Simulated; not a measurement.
With DFT-PBEsol with PAW potentials, TiSi$_{2}$ in the orthorhombic phase (Fddd; Si on 16f, Ti on 8a) relaxes to a = 4.756 Å, b = 8.177 Å, c = 8.508 Å. Its formation energy from the elements is -0.67 eV/atom, with no fitted shifts.

Electronic character: metallic (no gap).

The bulk modulus is 151 GPa.

Measured, for comparison: ΔH_f (eV/atom) -0.59 [room temperature; 298 K; as given in Amanda Wang, Ryan Kingsbury, Matthew McDermott et al., Scientific Reports (2021), doi:10.1038/s41598-021-94550-5] against -0.67. The calculation is for a static lattice.

Symmetry was held in the PBEsol relaxation. The run is not spin-polarised. The references are the lowest solids computed at this level, not always the standard phases.

Potentials: the later of the program's two PAW sets.
